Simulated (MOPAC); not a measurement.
**C2H6 (ethane) at PM3**

Aim: a structure relaxation of C2H6 (ethane). 

Program for the calculation: MOPAC 23.2.5.

7 further runs of the same task are left out: 7 set aside as unsound or not needed.

**Experimental background.**

From Active Thermochemical Tables, for the gas at 298.15 K: heat of formation -20 kcal/mol.

How close the calculation comes is told below.

## 1. Starting point

C2H6 has 8 atoms, charge 0, and is taken as a singlet. SMILES: `CC`. All atoms were displaced at random from a relaxed shape. The run starts from this shape.

Bond lengths: C1–C2 1.490 Å, C1–H3 1.104 Å, C1–H4 1.125 Å, C1–H5 1.078 Å, C2–H6 1.115 Å, C2–H7 1.067 Å, C2–H8 1.117 Å. Some angles: C1–C2–H6 111.8°, C1–C2–H7 113.4°, C1–C2–H8 110.1°, C2–C1–H3 112.3°, C2–C1–H4 113.5°, C2–C1–H5 112.1°, H6–C2–H7 108.3°, H6–C2–H8 105.8°, H7–C2–H8 107.2°, H3–C1–H4 106.1°.

## 2. A structure relaxation at PM3

Input file run.mop:

```
pm3 mullik disp gnorm=0.05 cycles=300 bonds ef aux(precision=9) threads=1
optimise of C2H6

C     -0.316102 +1     0.134165 +1    -0.650982 +1
C      0.342410 +1    -0.112889 +1     0.662086 +1
H      0.077412 +1    -0.520940 +1    -1.447451 +1
H     -1.428585 +1    -0.032338 +1    -0.632387 +1
H     -0.145142 +1     1.136917 +1    -1.007950 +1
H     -0.074704 +1     0.539822 +1     1.464037 +1
H      1.400311 +1     0.022933 +1     0.637041 +1
H      0.152514 +1    -1.161964 +1     0.995057 +1
```

The run is started by

```console
$ mopac run.mop
```

run.out:

```text
MOPAC v23.2.5
PM3 CALCULATION RESULTS
[...]
 *  GNORM      - EXIT WHEN GRADIENT NORM DROPS BELOW 0.050
[...]
           Empirical Formula: C2 H6  =     8 atoms
      MOLECULAR POINT GROUP   :   Ci
[...]
 CYCLE:     1 TIME:   0.008 TIME LEFT:  2.00D  GRAD.:    63.166 HEAT: -16.84369
[...]
 CYCLE:    14 TIME:   0.000 TIME LEFT:  2.00D  GRAD.:     0.022 HEAT: -18.15960
[...]
     SCF FIELD WAS ACHIEVED
[...]
                              SUM =        -18.15960 KCAL/MOL = FINAL HEAT OF FORMATION
          TOTAL ENERGY            =       -330.06436 EV
          ELECTRONIC ENERGY       =       -922.74210 EV
          CORE-CORE REPULSION     =        592.67775 EV
          COSMO AREA              =         75.63 SQUARE ANGSTROMS
          COSMO VOLUME            =         57.20 CUBIC ANGSTROMS
          GRADIENT NORM           =          0.02211          =       0.00782 PER ATOM
          IONIZATION POTENTIAL    =         11.975762 EV
          HOMO LUMO ENERGIES (EV) =        -11.976  3.892
          NO. OF FILLED LEVELS    =          7
          MOLECULAR WEIGHT        =         30.0694         POINT GROUP:  D3d
[...]
                             CARTESIAN COORDINATES
   1    C       -0.318539065     0.133402716    -0.662825223
   2    C        0.329821297    -0.124420834     0.670090329
   3    H        0.077262401    -0.532274391    -1.440856512
   4    H       -1.404226222    -0.023871792    -0.621815592
   5    H       -0.151861570     1.164305681    -1.001347826
   6    H       -0.066862159     0.540455649     1.448383499
   7    H        1.415346488     0.033972425     0.629421519
   8    H        0.164017216    -1.155717292     1.007814082
           Empirical Formula: C2 H6  =     8 atoms
      MOLECULAR POINT GROUP   :   D3d
[...]
              NET ATOMIC CHARGES AND DIPOLE CONTRIBUTIONS
  ATOM NO.   TYPE          CHARGE      No. of ELECS.   s-Pop       p-Pop
    1          C          -0.105433        4.1054     1.13416     2.97128
    2          C          -0.105414        4.1054     1.13415     2.97126
    3          H           0.035136        0.9649     0.96486
    4          H           0.035136        0.9649     0.96486
    5          H           0.035142        0.9649     0.96486
    6          H           0.035145        0.9649     0.96486
    7          H           0.035143        0.9649     0.96486
    8          H           0.035144        0.9649     0.96486
 DIPOLE           X         Y         Z       TOTAL
 POINT-CHG.     0.000    -0.000     0.000     0.000
 HYBRID        -0.000    -0.000    -0.000     0.000
 SUM           -0.000    -0.000     0.000     0.000
[...]
 * JOB ENDED NORMALLY *
[...]
```

Wall time 0.08 s (1 thread of Arm Neoverse N1, shared host).

Steps, from the record of the run:

```csv
step,energy from the first frame kept (eV),largest force (eV/Å)
0,0.0000,1.8015
1,-0.0035,2.0492
2,-0.0485,0.5423
3,-0.0538,0.2945
4,-0.0565,0.1088
5,-0.0568,0.0713
6,-0.0570,0.0385
7,-0.0570,0.0566
8,-0.0570,0.0364
9,-0.0571,0.0137
10,-0.0571,0.0063
11,-0.0571,0.0030
12,-0.0571,0.0014
13,-0.0571,0.0005
```

After the run. Bond lengths: C1–C2 1.504 Å, C1–H3 1.098 Å, C1–H4 1.098 Å, C1–H5 1.098 Å, C2–H6 1.098 Å, C2–H7 1.098 Å, C2–H8 1.098 Å. Some angles: C1–C2–H6 111.6°, C1–C2–H7 111.6°, C1–C2–H8 111.6°, C2–C1–H3 111.6°, C2–C1–H4 111.6°, C2–C1–H5 111.6°, H6–C2–H7 107.2°, H6–C2–H8 107.2°, H7–C2–H8 107.2°, H3–C1–H4 107.2°.

## 3. What came out

At PM3:

| quantity | value |
| --- | --- |
| total energy at the end | -12.12964 Eh |
| dipole moment | 0.00 D |
| HOMO energy | -11.98 eV |
| LUMO energy | 3.89 eV |
| HOMO–LUMO gap | 15.87 eV |
| heat of formation | -18.2 kcal/mol |

At the final geometry: Bond lengths: C1–C2 1.504 Å, C1–H3 1.098 Å, C1–H4 1.098 Å, C1–H5 1.098 Å, C2–H6 1.098 Å, C2–H7 1.098 Å, C2–H8 1.098 Å. Some angles: C1–C2–H6 111.6°, C1–C2–H7 111.6°, C1–C2–H8 111.6°, C2–C1–H3 111.6°, C2–C1–H4 111.6°, C2–C1–H5 111.6°, H6–C2–H7 107.2°, H6–C2–H8 107.2°, H7–C2–H8 107.2°, H3–C1–H4 107.2°. The optimisation took 13 steps and changed the energy by -0.057 eV. Mulliken charges run from -0.30 on C1 to +0.10 on H5. The measured heat of formation at 298 K is -20.0 kcal/mol (Active Thermochemical Tables); the method is off by +1.9 kcal/mol.
